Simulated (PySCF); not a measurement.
Input file for PySCF: R-M06-2X/def2-TZVPPD on C2H6 (SMILES CC).

```python
from pyscf import gto, dft

mol = gto.M(
    atom='''
    C     0.87883875    0.08670683    0.45526027
    C    -0.51024346    0.68180204    0.24485405
    H     1.55682397    0.36663610   -0.35335539
    H     0.84171862   -1.00329362    0.49444022
    H     1.32616653    0.43233309    1.38938324
    H    -0.47748493    1.77313645    0.22720046
    H    -1.19534105    0.38359377    1.04033541
    H    -0.94294756    0.35026877   -0.70095558
    ''',
    basis='def2-tzvppd',
    charge=0, spin=0, verbose=4, max_memory=1800)
mf = dft.RKS(mol, xc='m062x').density_fit(auxbasis='def2-universal-jkfit')
mf.grids.level = 4
mf.conv_tol = 1e-9
mf.max_cycle = 150
mf.kernel()
mf.dip_moment()
```

Program output:

```
PySCF version 2.14.0

[INPUT] verbose = 4
[INPUT] num. atoms = 8
[INPUT] num. electrons = 18
[INPUT] charge = 0
[INPUT] spin (= nelec alpha-beta = 2S) = 0
[INPUT] symmetry False subgroup None
[INPUT] Mole.unit = angstrom
[INPUT] Symbol           X                Y                Z      unit          X                Y                Z       unit  Magmom
[INPUT]  1 C      0.878838750000   0.086706830000   0.455260270000 AA    1.660764545155   0.163852161829   0.860317225696 Bohr   0.0
[INPUT]  2 C     -0.510243460000   0.681802040000   0.244854050000 AA   -0.964220396250   1.288419126770   0.462707094991 Bohr   0.0
[INPUT]  3 H      1.556823970000   0.366636100000  -0.353355390000 AA    2.941970927458   0.692841816379  -0.667744911739 Bohr   0.0
[INPUT]  4 H      0.841718620000  -1.003293620000   0.494440220000 AA    1.590617665747  -1.895950164323   0.934356600770 Bohr   0.0
[INPUT]  5 H      1.326166530000   0.432333090000   1.389383240000 AA    2.506091537265   0.816991134687   2.625553805661 Bohr   0.0
[INPUT]  6 H     -0.477484930000   1.773136450000   0.227200460000 AA   -0.902315746307   3.350742271984   0.429346644775 Bohr   0.0
[INPUT]  7 H     -1.195341050000   0.383593770000   1.040335410000 AA   -2.258867209950   0.724887168389   1.965949002587 Bohr   0.0
[INPUT]  8 H     -0.942947560000   0.350268770000  -0.700955580000 AA   -1.781912638227   0.661912045288  -1.324614071686 Bohr   0.0

nuclear repulsion = 42.2640197949994
number of shells = 68
number of NR pGTOs = 218
number of NR cGTOs = 176
basis = def2-tzvppd
ecp = {}


******** <class 'pyscf.df.df_jk.DFRKS'> ********
method = DFRKS
initial guess = minao
damping factor = 0
level_shift factor = 0
DIIS = <class 'pyscf.scf.diis.CDIIS'>
diis_start_cycle = 1
diis_space = 8
diis_damp = 0
SCF conv_tol = 1e-09
SCF conv_tol_grad = None
SCF max_cycles = 150
direct_scf = False
XC library pyscf.dft.libxc version 7.1.2
    S. Lehtola, C. Steigemann, M. J. T. Oliveira, and M. A. L. Marques,  SoftwareX 7, 1–5 (2018)
XC functionals = m062x
    Y. Zhao and D. G. Truhlar,  Theor. Chem. Acc. 120, 215 (2008)
    Y. Zhao and D. G. Truhlar,  Theor. Chem. Acc. 120, 215 (2008)
radial grids:
    Treutler-Ahlrichs [JCP 102, 346 (1995); DOI:10.1063/1.469408] (M4) radial grids

becke partition: Becke, JCP 88, 2547 (1988); DOI:10.1063/1.454033
pruning grids: <function nwchem_prune>
grids dens level: 4
symmetrized grids: False
atomic radii adjust function: <function treutler_atomic_radii_adjust>
small_rho_cutoff = 0
Set gradient conv threshold to 3.16228e-05
Initial guess from minao.
tot grids = 151464
******** <class 'pyscf.df.df.DF'> ********
auxbasis = def2-universal-jkfit
init E= -79.7714975038789
  HOMO = -0.391283296976368  LUMO = 0.00344333204573388  gap/eV = 10.74106
cycle= 1 E= -79.7929709976854  delta_E= -0.0215  |g|= 0.235  |ddm|= 1.73
  HOMO = -0.374025349167709  LUMO = 0.0265625461687083  gap/eV = 10.90055
cycle= 2 E= -79.7981593219145  delta_E= -0.00519  |g|= 0.187  |ddm|= 0.337
  HOMO = -0.405156510005909  LUMO = 0.0223360073774826  gap/eV = 11.63266
cycle= 3 E= -79.8068545029629  delta_E= -0.0087  |g|= 0.0196  |ddm|= 0.118
  HOMO = -0.402711063411214  LUMO = 0.0226788745866495  gap/eV = 11.57545
cycle= 4 E= -79.8069512349592  delta_E= -9.67e-05  |g|= 0.00202  |ddm|= 0.0314
  HOMO = -0.40246810824929  LUMO = 0.0226974853206152  gap/eV = 11.56935
cycle= 5 E= -79.8069522487823  delta_E= -1.01e-06  |g|= 0.000355  |ddm|= 0.00245
  HOMO = -0.402460286227999  LUMO = 0.0227013543414831  gap/eV = 11.56924
cycle= 6 E= -79.8069522825326  delta_E= -3.38e-08  |g|= 2.41e-05  |ddm|= 0.000673
  HOMO = -0.402463392642893  LUMO = 0.0227009164611217  gap/eV = 11.56931
cycle= 7 E= -79.8069522828133  delta_E= -2.81e-10  |g|= 3.96e-06  |ddm|= 7.78e-05
  HOMO = -0.402463670037639  LUMO = 0.0227009210646747  gap/eV = 11.56932
Extra cycle  E= -79.8069522828174  delta_E= -4.15e-12  |g|= 2.92e-06  |ddm|= 9.43e-06
converged SCF energy = -79.8069522828174
Dipole moment(X, Y, Z, Debye): -0.00005, -0.00105, -0.00052
```

The calculation finished and met its thresholds.

Cost: about 15 core-seconds (a rough figure).
